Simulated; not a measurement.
**Al³⁺ in [Ne]: an all-electron calculation**

Aim: the levels, the sizes of the orbitals and the parts of the energy of the aluminium ion Al3+.

The numbers are computed with a radial shooting solver on a logarithmic mesh, Libxc functionals (non-relativistic Kohn-Sham, LDA (Slater exchange, Perdew-Wang correlation), spin-polarised, spherical densities, point nucleus), except any that are marked as measured or tabulated.

## (1) The atom as given

- element: aluminium (Z = 13)
- charge: +3
- electrons: 10
- configuration: [Ne]

Outer shells as boxes (Hund's rule):

Al³⁺
```
[He] core
2s [↑↓]
2p [↑↓][↑↓][↑↓]
```

## (2) Self-consistent calculation

The run's settings:

```text
Z 13
configuration [Ne] 3s0 3p0 3d0
relativity non-relativistic
functional lda,pw
spin polarised
nucleus point
```

**Question.** What will this run give?

**Answer**, as computed:

| quantity | value |
| --- | --- |
| total energy | -239.34283 hartree |
| exchange-correlation share of it | 6.99 % |
| −T/E | 0.9975 |
| highest occupied level | 2p, -104.22 eV |
| most extended occupied level | 2s up, <r> = 0.627 bohr |
| radius at density 0.001 e/bohr³ | 1.98 bohr |
| maxima of the radial density | 2 |
| ionisation energy, NIST | 119.99 (exp.) eV |

What this shows: 2 principal shells are occupied and 2 maxima appear in the radial density. The ratio −T/E is 0.9975; for a non-relativistic Coulomb system it is 1 up to the kinetic part of correlation. The top level binds by 104.22 eV, 87 % of the NIST ionisation energy of 119.99 eV; the potential of a semilocal functional falls off too fast, so its top eigenvalue is too shallow. 

**Sources of the measured values.**

From NIST: ionisation energy of Al³⁺ 119.992 eV.

Run time: the run behind this took 0.08 s on one thread (processor not recorded).
